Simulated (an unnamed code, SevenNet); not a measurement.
Ladder of methods for the elastic constant C11 of tetradymite Bi2Te3

Reference value: 68.5 GPa (measured, temperature not stated, no zero-point or thermal correction; as tabulated in Oses et al. (2018), arXiv:1811.08464).

| level (code) | value (GPa) | cell (Å³/atom) | difference (%) |
|---|---|---|---|
| SevenNet-0 (SevenNet) | 32.9 | 36.69 | -52 |
| SevenNet-l3i5 (SevenNet) | 44.5 | 36.40 | -35 |
| PBEsol (unnamed code) | 73.0 | 33.58 | +6.6 |

The reference's temperature isn't stated, so close values are not ranked against it. Off by more than 25 % (a bound picked here): SevenNet-0 (-52 %), SevenNet-l3i5 (-35 %).

The measured value isn't corrected to a static lattice, so vibrations enter the comparison. A static lattice is as a rule stiffer than a warm one, by over a tenth in soft solids.  Density-functional levels without +SOC have no spin–orbit coupling. PBEsol: the cell comes from a level without a dispersion term, which matters for the spacing of layers, chains or molecules. Each level is taken at its own relaxed cell. The unnamed code's density-functional and Hartree–Fock values are scalar-relativistic unless marked +SOC, with PAW data made under PBE.

Machine-learned potentials (SevenNet-0, SevenNet-l3i5) are trained on DFT data, which may include these solids.

Differences are worked out from the printed values.

The unnamed code is a first-principles code.
